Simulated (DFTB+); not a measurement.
DFTB+ input (SCC-DFTB): The folder sk holds the Slater-Koster set scc that CP2K ships.

```
Geometry = xyzFormat {
4

O      0.36963845     0.69252623    -1.55316292
C      0.12783134     0.25596502    -0.54776687
S     -0.19364496    -0.48553451     0.89295304
H     -0.62577635     0.69255211     1.42465592
}
Driver = GeometryOptimization {
  Optimizer = Rational {}
  MaxSteps = 500
  OutputPrefix = "geo_end"
  Convergence { GradElem = 1e-5 }
}
Hamiltonian = DFTB {
  SCC = Yes
  SCCTolerance = 1e-8
  MaxSCCIterations = 300
  Charge = 1
  SlaterKosterFiles = Type2FileNames {
    Prefix = "sk/"
    Separator = ""
    Suffix = ".spl"
    LowerCaseTypeName = Yes
  }
  MaxAngularMomentum {
    C = "p"
    H = "s"
    O = "p"
    S = "d"
  }
  Filling = Fermi { Temperature [K] = 0 }
}
ParserOptions { ParserVersion = 14 }
```

Output:

```
|===============================================================================
|
|  DFTB+ development version
|
|  Copyright (C) 2006 - 2025  DFTB+ developers group
|
|===============================================================================
|
|  When publishing results obtained with DFTB+, please cite the following
|  reference:
|
|    Recent Developments in DFTB+, a Software Package for Efficient Atomistic
|    Quantum Mechanical Simulations, J. Phys. Chem. A 129, 5373−5390 (2025).
|    [https://doi.org/10.1021/acs.jpca.5c01146]
|
|  You should also cite additional publications crediting the parametrization
|  data you use. Please consult the documentation of the SK-files for the
|  references.
|
|===============================================================================

Reading input file 'dftb_in.hsd'
Parser version: 14

--------------------------------------------------------------------------------
Reading SK-files:
./sk/oo.spl
./sk/oc.spl
./sk/os.spl
./sk/oh.spl
./sk/cc.spl
./sk/cs.spl
./sk/ch.spl
./sk/ss.spl
./sk/sh.spl
./sk/hh.spl
Done.

Processed input in HSD format written to 'dftb_pin.hsd'

Starting initialization...
--------------------------------------------------------------------------------
WARNING!
-> Dipole printed for a charged system : origin dependent quantity
Mode:                        Geometry optimisation relaxation
Self consistent charges:     Yes
SCC-tolerance:                 0.100000E-07
Max. scc iterations:                    300
Shell resolved Hubbard:      No
Spin polarisation:           No
Nr. of up electrons:             8.000000
Nr. of down electrons:           8.000000
Periodic boundaries:         No
Electronic solver:           Relatively robust
Mixer:                       Broyden mixer
Mixing parameter:                  0.200000
Nr. of chrg. vec. in memory:            300
Max. SCC-cycles:                        300
Max. nr. of geometry steps:             500
Electronic temperature:              0.100000E-07 H      0.272114E-06 eV
[...]
    5   -0.78099860E+01   -0.97699626E-14    0.96056496E-12

Total Energy:                       -7.5019360050 H         -204.1381 eV
Extrapolated to 0K:                 -7.5019360050 H         -204.1381 eV
Total Mermin free energy:           -7.5019360050 H         -204.1381 eV
Force related energy:               -7.5019360050 H         -204.1381 eV

>> Charges saved for restart in charges.bin

total energy  -7.5019360E+00 H       energy change -2.5587532E-10 H
gradient norm  1.5867537E-05 H/a0    max. gradient  9.6057339E-06 H/a0
step length    1.6553727E-05 a0      max. step      1.0226944E-05 a0

Geometry converged

 Fermi distribution function

Geometry optimization step: 56

********************************************************************************
 iSCC Total electronic   Diff electronic      SCC error
    5   -0.78099860E+01   -0.97699626E-14    0.96056496E-12
********************************************************************************

 Total charge:     1.00000000

 Atomic gross charges (e)
 Atom           Charge
    1       0.09304789
    2       0.48366799
    3       0.17168314
    4       0.25160098

Nr. of electrons (up):     16.00000000
Atom populations (up)
 Atom       Population
    1       5.90695211
    2       3.51633201
    3       5.82831686
    4       0.74839902

l-shell populations (up)
 Atom Sh.   l       Population
    1   1   0       1.71051987
    1   2   1       4.19643224
    2   1   0       1.17075054
    2   2   1       2.34558147
    3   1   0       1.74696937
    3   2   1       4.07441243
    3   3   2       0.00693507
    4   1   0       0.74839902

Orbital populations (up)
 Atom Sh.   l   m       Population  Label
    1   1   0   0       1.71051987  s
    1   2   1  -1       1.35215929  p_y
    1   2   1   0       1.44122557  p_z
    1   2   1   1       1.40304738  p_x
    2   1   0   0       1.17075054  s
    2   2   1  -1       0.73876991  p_y
    2   2   1   0       0.82599324  p_z
    2   2   1   1       0.78081832  p_x
    3   1   0   0       1.74696937  s
    3   2   1  -1       1.37818947  p_y
    3   2   1   0       0.99251160  p_z
    3   2   1   1       1.70371136  p_x
    3   3   2  -2      -0.00147149  d_xy
    3   3   2  -1      -0.00358383  d_yz
    3   3   2   0       0.00399905  d_z2
    3   3   2   1       0.00831738  d_xz
    3   3   2   2      -0.00032605  d_x2-y2
    4   1   0   0       0.74839902  s

Fermi level:                        -0.4831916625 H          -13.1483 eV
Band energy:                       -12.8410613993 H         -349.4231 eV
TS:                                  0.0000000000 H            0.0000 eV
Band free energy (E-TS):           -12.8410613993 H         -349.4231 eV
Extrapolated E(0K):                -12.8410613993 H         -349.4231 eV
Input / Output electrons (q):     16.0000000000     16.0000000000

Energy H0:                          -7.9671669622 H         -216.7976 eV
Energy SCC:                          0.1571809539 H            4.2771 eV
Total Electronic energy:            -7.8099860083 H         -212.5205 eV
Repulsive energy:                    0.3080500034 H            8.3825 eV
Total energy:                       -7.5019360050 H         -204.1381 eV
Extrapolated to 0:                  -7.5019360050 H         -204.1381 eV
Total Mermin free energy:           -7.5019360050 H         -204.1381 eV
Force related energy:               -7.5019360050 H         -204.1381 eV

Non-constrained calculation

SCC converged

Full geometry written in geo_end.{xyz|gen}

Warning: dipole moment is not defined absolutely!
Dipole moment:   -0.18453612    0.54881847    0.19698381 au
Dipole moment:   -0.46904406    1.39495752    0.50068295 Debye

Geometry converged
```

The dipole moment of an ion depends on the origin.
